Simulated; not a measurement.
### Question
NaF (rock salt, Fm-3m) is relaxed with r²SCAN in a plane-wave PAW code. What lattice parameters of the conventional cell result?

### Answer
a = 4.595 Å.

### Question
Is it a metal or does it have a gap at this level?

### Answer
A gap of 7.28 eV, direct.

Measured, for comparison: gap (eV) 11.70 [temperature not stated; as given in David Koller, Peter Blaha, Fabien Tran, Journal of Physics Condensed Matter (2013), arXiv:1304.4470] against 7.28; a (Å) 4.582 [static lattice; 0 K; as given in Daniel Mejia-Rodriguez, S. B. Trickey, Physical review. B. (2018), arXiv:1807.09216] against 4.595. The calculation is for a static lattice.

The r²SCAN relaxation kept the symmetry of its start; phonons on a q-mesh show no instability.

Potentials: the later of the program's two PAW sets.
